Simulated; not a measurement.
# BH2Br: one molecule under many settings

Aim: run BH2Br under a spread of inputs, and see what each costs and gives.

The runs use an electronic-structure code, Gaussian basis; the settings change from run to run.

### 1 The geometry

An earlier r2SCAN-D4 in a triple-zeta def2 set relaxation fixed the geometry.

4 atoms, charge 0, spin multiplicity 1.

Atoms are counted from 1 here; the program's logs count them from 0.

Bond lengths: B1–H2 1.188 Å, B1–H3 1.188 Å, B1–Br4 1.896 Å. Angles: H2–B1–H3 124.5°, H2–B1–Br4 117.7°, H3–B1–Br4 117.7°.

### 2 B3LYP/cc-pVTZ-DK

Options: charge -1, multiplicity 2, D3(BJ) dispersion.

File in.yaml:

```yaml
crystal:
  periodic: [false, false, false]
  atoms:
    - {symbol: B, position_ang: [0.102182, 0.169236, -0.000518]}
    - {symbol: H, position_ang: [1.287630, 0.099098, 0.015754]}
    - {symbol: H, position_ang: [-0.511973, 1.185563, -0.019609]}
    - {symbol: Br, position_ang: [-0.877840, -1.453897, 0.004373]}
basis:
  gaussian: {orbitals: cc-pVTZ-DK}
total_charge: -1
magnetization: {spin_polarized: true, initial_magnetization: 1}
hamiltonian: {xc: {name: B3LYP}, dispersion: d3bj}
output: {forces: true}
```

Started as:

```bash
dft run in.yaml --threads 4 --pin off --events-out ev --progress --plain --max-ram 3916MiB
```

What it wrote:

```text
Functional definition: B3LYP
  name "B3LYP"
  cite "Stephens, Devlin, Chabalowski & Frisch, J. Phys. Chem. 98, 11623 (1994) doi:10.1021/j100096a001"
  cite "Becke, Phys. Rev. A 38, 3098 (1988) doi:10.1103/PhysRevA.38.3098"
  cite "Lee, Yang & Parr, Phys. Rev. B 37, 785 (1988) doi:10.1103/PhysRevB.37.785"
  cite "Vosko, Wilk & Nusair, Can. J. Phys. 58, 1200 (1980) doi:10.1139/p80-159"
  parameter a0 = 0.2
  parameter ax = 0.72
  parameter ac = 0.81
  exchange = (1 - a0 - ax)*slater_x + ax*b88_x + a0*exact_x
  correlation = (1 - ac)*vwn_rpa_c + ac*lyp_c
737 factors; their error is unknown
mean field evaluation 1: about -71627.5021 eV, gradient 2.6e1 eV
mean field evaluation 2: about -71626.6288 eV, gradient 3.0e1 eV
mean field evaluation 4: about -71630.9699 eV, gradient 1.4e0 eV
mean field evaluation 8: about -71631.2130 eV, gradient 2.8e-2 eV
mean field evaluation 16: about -71631.2130 eV, gradient 2.0e-5 eV
mean field -71631.21301598 eV, -2632.3985249570 hartree, gradient 2.0e-5 eV, S^2 0.753570; 0 other end points of the search recorded, 0 dependent functions left out
the calculation of the forces begins
reference -71631.21321980 eV, -2632.3985324475 hartree; 22, 21 occupied and 79, 80 virtual orbitals, 737 factors
Total energy: -71631.30712468 eV, -2632.4019833880 hartree
Relativity: scalar
Atom 0 at     0.102182     0.169236    -0.000518 Å, force     1.065162     1.764144    -0.005339 eV/Å
Atom 1 at     1.287630     0.099098     0.015754 Å, force     0.224991    -0.044419     0.003434 eV/Å
Atom 2 at    -0.511973     1.185563    -0.019609 Å, force    -0.144092     0.178406    -0.003819 eV/Å
Atom 3 at    -0.877840    -1.453897     0.004373 Å, force    -1.146061    -1.898130     0.005724 eV/Å
Dipole moment:    -0.502256    -0.831847     0.002511 e Å
```

It took 1.3 s on 4 threads of Intel Xeon at 2.70GHz, shared host.

Largest force 2.217 eV/Å, ⟨S²⟩ 0.754.

### 3 BHLYP/def2-mTZVPP

Options: atoms shaken by 0.08 Å.

File in.yaml:

```yaml
crystal:
  periodic: [false, false, false]
  atoms:
    - {symbol: B, position_ang: [0.228484, 0.186017, -0.056476]}
    - {symbol: H, position_ang: [1.355557, 0.055142, 0.150171]}
    - {symbol: H, position_ang: [-0.511641, 1.166991, 0.032207]}
    - {symbol: Br, position_ang: [-0.852425, -1.304552, 0.022447]}
basis:
  gaussian: {orbitals: def2-mTZVPP}
hamiltonian: {xc: {name: BHLYP}}
scf: {omitted_lower_state_checks: [starts]}
output: {forces: true}
```

Same command.

What it wrote:

```text
Functional definition: BHLYP
  name "BHLYP"
  cite "Becke, J. Chem. Phys. 98, 1372 (1993) doi:10.1063/1.464304"
  cite "Becke, Phys. Rev. A 38, 3098 (1988) doi:10.1103/PhysRevA.38.3098"
  cite "Lee, Yang & Parr, Phys. Rev. B 37, 785 (1988) doi:10.1103/PhysRevB.37.785"
  parameter a = 0.5
  exchange = (1 - a)*b88_x + a*exact_x
  correlation = lyp_c
these checks for a lower state are left out or cut short: starts
592 factors; integrals over basis functions are off by at most 1.3e-3 eV
mean field evaluation 1: about -70754.4878 eV, gradient 8.8e0 eV
mean field evaluation 2: about -70754.6923 eV, gradient 4.5e0 eV
mean field evaluation 4: about -70754.7556 eV, gradient 4.1e-1 eV
mean field evaluation 8: about -70754.7615 eV, gradient 3.0e-3 eV
mean field -70754.76151355 eV, -2600.1895263232 hartree, gradient 4.5e-5 eV, S^2 0.000000; 0 other end points of the search recorded, 0 dependent functions left out
the calculation of the forces begins
reference -70754.76165154 eV, -2600.1895313939 hartree; 21, 21 occupied and 44, 44 virtual orbitals, 592 factors
Total energy: -70754.76165154 eV, -2600.1895313939 hartree
Atom 0 at     0.228484     0.186017    -0.056476 Å, force    -1.534275     1.702926     1.180882 eV/Å
Atom 1 at     1.355557     0.055142     0.150171 Å, force     0.687033     0.232049    -0.393864 eV/Å
Atom 2 at    -0.511641     1.166991     0.032207 Å, force     1.441761    -0.418104    -0.539541 eV/Å
Atom 3 at    -0.852425    -1.304552     0.022447 Å, force    -0.594519    -1.516871    -0.247477 eV/Å
Dipole moment:     0.107392     0.111222    -0.038436 e Å
Checks for a lower state left out: starts
```

Run time: 0.71 s. Hardware: 4 threads of Intel Xeon at 2.70GHz, shared host.

Largest force 2.578 eV/Å, dipole 0.77 D.

### 4 wB97/def2-mTZVPP

File in.yaml:

```yaml
crystal:
  periodic: [false, false, false]
  atoms:
    - {symbol: B, position_ang: [0.102182, 0.169236, -0.000518]}
    - {symbol: H, position_ang: [1.287630, 0.099098, 0.015754]}
    - {symbol: H, position_ang: [-0.511973, 1.185563, -0.019609]}
    - {symbol: Br, position_ang: [-0.877840, -1.453897, 0.004373]}
basis:
  gaussian: {orbitals: def2-mTZVPP}
hamiltonian: {xc: {name: wB97}}
scf: {omitted_lower_state_checks: [starts]}
```

The command is unchanged.

What it wrote:

```text
Functional definition: wB97
  name "wB97"
  cite "Chai & Head-Gordon, J. Chem. Phys. 128, 084106 (2008) doi:10.1063/1.2834918"
  cite "Becke, J. Chem. Phys. 107, 8554 (1997) doi:10.1063/1.475007"
  parameter omega = 0.4/bohr
  parameter cx1 = 1.13116
  parameter cx2 = -2.74915
  parameter cx3 = 12.0900
  parameter cx4 = -5.71642
  parameter css1 = -2.55352
  parameter css2 = 11.8926
  parameter css3 = -26.9452
  parameter css4 = 17.0927
  parameter cos1 = 3.99051
  parameter cos2 = -17.0066
  parameter cos3 = 1.07292
  parameter cos4 = 8.88211
  # The coefficients of nought are those of the uniform gas.
  exchange = spin_sum(e_x_unif_sr(omega)*poly(b97_u_x, 1, cx1, cx2, cx3, cx4)) + exact_x_lr(omega)
  correlation = spin_sum(e_c_pw_same_spin*poly(b97_u_same, 1, css1, css2, css3, css4))
      + integral(e_c_pw_opposite_spin*poly(b97_u_opposite, 1, cos1, cos2, cos3, cos4))
these checks for a lower state are left out or cut short: starts
656 factors; their error is unknown
199 factors; integrals over basis functions are off by at most 3.3e-5 eV
mean field evaluation 1: about -70759.1897 eV, gradient 9.4e0 eV
mean field evaluation 2: about -70759.4468 eV, gradient 3.3e0 eV
mean field evaluation 4: about -70759.4822 eV, gradient 3.7e-1 eV
mean field evaluation 8: about -70759.4529 eV, gradient 1.5e-1 eV
mean field evaluation 16: about -70759.4529 eV, gradient 1.2e-5 eV
mean field -70759.45294956 eV, -2600.3619334165 hartree, gradient 1.2e-5 eV, S^2 0.000000; 0 other end points of the search recorded, 0 dependent functions left out
reference -70759.45294080 eV, -2600.3619330946 hartree; 21, 21 occupied and 44, 44 virtual orbitals, 656 factors
Total energy: -70759.45294080 eV, -2600.3619330946 hartree
Checks for a lower state left out: starts
```

It took 0.96 s on 4 threads of Intel Xeon at 2.70GHz, shared host.

### 5 PBE0/pcseg-2

Set apart from the defaults: atoms shaken by 0.08 Å, the search for lower states set to off.

File in.yaml:

```yaml
crystal:
  periodic: [false, false, false]
  atoms:
    - {symbol: B, position_ang: [0.179496, 0.178076, 0.020225]}
    - {symbol: H, position_ang: [1.199488, -0.075325, -0.061779]}
    - {symbol: H, position_ang: [-0.391414, 1.158978, 0.004005]}
    - {symbol: Br, position_ang: [-0.858465, -1.581039, 0.108485]}
basis:
  gaussian: {orbitals: pcseg-2}
hamiltonian: {xc: {name: PBE0}}
scf: {lower_state_search: off}
```

The command is unchanged.

What it wrote:

```text
Functional definition: PBE0
  name "PBE0"
  cite "Adamo & Barone, J. Chem. Phys. 110, 6158 (1999) doi:10.1063/1.478522"
  cite "Perdew, Burke & Ernzerhof, Phys. Rev. Lett. 77, 3865 (1996) doi:10.1103/PhysRevLett.77.3865"
  parent pbe
  parameter a = 0.25
  parameter kappa = 0.804
  parameter beta = 0.06672455060314922
  exchange = (1 - a)*pbe_x(kappa = kappa, mu = beta*pi^2/3) + a*exact_x
  correlation = pbe_c(beta = beta)
these checks for a lower state are left out or cut short: stability, starts, cluster_reference, orbital_swaps, neighbouring_geometries, increment
684 factors; their error is unknown
mean field evaluation 1: about -70745.6358 eV, gradient 1.9e1 eV
mean field evaluation 2: about -70745.5127 eV, gradient 2.0e1 eV
mean field evaluation 4: about -70746.7888 eV, gradient 6.9e-1 eV
mean field evaluation 8: about -70747.1124 eV, gradient 4.1e-1 eV
mean field evaluation 16: about -70747.1126 eV, gradient 7.8e-6 eV
mean field -70747.11255213 eV, -2599.9084321757 hartree, gradient 7.8e-6 eV, S^2 0.000000; 0 other end points of the search recorded, 0 dependent functions left out
reference -70747.11257827 eV, -2599.9084331362 hartree; 21, 21 occupied and 80, 80 virtual orbitals, 684 factors
Total energy: -70747.11257827 eV, -2599.9084331362 hartree
Checks for a lower state left out: stability, starts, cluster_reference, orbital_swaps, neighbouring_geometries, increment
```

Wall time 0.5 s (4 threads of Intel Xeon at 2.70GHz, shared host).

### 6 The runs in one table

```csv
level,charge,multiplicity,geometry,functions,energy (eV),time
B3LYP/cc-pVTZ-DK,-1,2,relaxed,101,-71631.307,1.3 s
BHLYP/def2-mTZVPP,0,1,shaken,65,-70754.762,0.71 s
wB97/def2-mTZVPP,0,1,relaxed,65,-70759.453,0.96 s
PBE0/pcseg-2,0,1,shaken,101,-70747.113,0.5 s
```

### 7 Summary of results

| quantity | value |
| --- | --- |
| runs | 4 |
| quickest | PBE0/pcseg-2, 0.5 s |
| slowest | B3LYP/cc-pVTZ-DK, 1.3 s |

The runs differ in state or geometry as well as level, so their energies can't be set against each other. Run time spans a factor of 3, from PBE0/pcseg-2 to B3LYP/cc-pVTZ-DK. The jobs differ in tasks and options as well as level.
